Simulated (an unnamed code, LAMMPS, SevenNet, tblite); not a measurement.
How well does each level of theory give the lattice constant a of rock-salt RbCl?

Reference value: 6.532 Å (measured, low temperature, zero-point motion not removed; as tabulated in Doll and Stoll (1998), arXiv:cond-mat/9801031).

Q: What do EIM, IPEA1-xTB, SevenNet-0, LDA, PBE, PBEsol, PBE-D3(BJ), PBE-D4, rVV10, HSE06, PBE0, Hartree–Fock give, and how far is each from the reference?

A: 
| level (code) | value (Å) | difference (%) |
|---|---|---|
| EIM (LAMMPS) | 6.568 | +0.55 |
| IPEA1-xTB (tblite) | 6.110 | -6.46 |
| SevenNet-0 | 6.713 | +2.77 |
| LDA (unnamed code) | 6.377 | -2.37 |
| PBE (unnamed code) | 6.699 | +2.56 |
| PBEsol (unnamed code) | 6.543 | +0.17 |
| PBE-D3(BJ) (unnamed code) | 6.588 | +0.86 |
| PBE-D4 (unnamed code) | 6.629 | +1.48 |
| rVV10 (unnamed code) | 6.543 | +0.17 |
| HSE06 (unnamed code) | 6.659 | +1.94 |
| PBE0 (unnamed code) | 6.655 | +1.88 |
| Hartree–Fock (unnamed code) | 6.881 | +5.34 |

Leaving aside IPEA1-xTB (doubt noted below): Once the reference is moved by up to 0.33 % (a margin picked here for doubts on the reference and the settings, and for temperature and zero-point motion) and values within 0.10 % count as equal, the nearest can be PBEsol (+0.17 %), rVV10 (+0.17 %) or EIM (+0.55 %). Of all the levels but IPEA1-xTB, Hartree–Fock (+5.34 %) misses by most.

The measured value isn't corrected to a static lattice, so vibrations enter the comparison. A static lattice is as a rule a little smaller than the measured one.  IPEA1-xTB: this parameter set was refitted to ionisation energies, not structures. IPEA1-xTB: the run uses a supercell at the zone centre in place of a k mesh. Hartree–Fock: the volume is over a tenth larger than the measured one, in the same rock-salt phase; the level leaves out electron correlation, and with it the dispersion that draws the ions together. Cutoffs and k meshes differ between the levels. The unnamed code's density-functional and Hartree–Fock values are scalar-relativistic unless marked +SOC, with PAW data made under PBE.

Empirical potentials (EIM) are fitted to chosen data: where that held the value shown, agreement is built in, and what lay outside the fit can be far off. Machine-learned potentials (SevenNet-0) are trained on DFT data: a solid inside that data is no test of them.

Differences are worked out from the printed values.

The unnamed code is a first-principles code.
